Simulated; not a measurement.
**Cohesive energy of some bcc solids**

Method: PBEsol (PAW). References are measured values corrected to a static lattice or taken at low temperature (these still hold zero-point motion).

Values in eV/atom.

```tsv
solid	reference	PBEsol	error (eV/atom)
bcc Rb	0.86	0.84	-0.02
bcc Li	1.67	1.68	+0.01
bcc K	0.94	0.93	-0.01
bcc Na	1.12	1.15	+0.03
bcc Ba	1.91	2.12	+0.21
bcc Fe	4.32	5.67	+1.35
bcc Mo	6.84	7.12	+0.28
bcc Cs	0.81	0.78	-0.03
```

Over these 8 solids the mean error is +0.23 eV/atom, the mean absolute error 0.24 eV/atom (median 0.03 eV/atom), and the worst case bcc Fe at +1.35 eV/atom; the value is above the reference in 5 of 8 cases.

All these references are brought to a static lattice.

Spin–orbit coupling is left out, also for the solids with elements from indium on (bcc Ba, bcc Cs); its size isn't shown.

Differences are worked out from the printed values.

Free atoms are spin-polarised, in the lowest state found; at levels without +SOC their spin–orbit coupling is left out. Each level is taken at its own relaxed cell. The program's density-functional and Hartree–Fock values are scalar-relativistic unless marked +SOC, with PAW data made under PBE.

The program's runs of these crystals have no spin polarisation, but for bcc Fe.

Density-functional runs with spin start from parallel moments for bcc Fe.

Not in this set, of the bcc solids with a reference value in our tables and a result at some level: 2 for a doubt noted on the run at PBEsol (bcc Nb, bcc V); 2 for spin–orbit terms of free atoms that are large (Br, In, Sn, Te, I, elements past barium) (bcc Ta, bcc W); 1 for a magnetic order that the level lost (PBEsol) (antiferromagnetic bcc Cr). These can be a level's worst cases. Values held back for tests aren't counted. Layered and molecular crystals are counted apart. The metals Ce to Yb are counted apart.

References as tabulated in Mejia-Rodriguez and Trickey (2018), arXiv:1807.09216; Csonka et al. (2009), arXiv:0903.4037; Jana et al. (2018), arXiv:1807.00350.
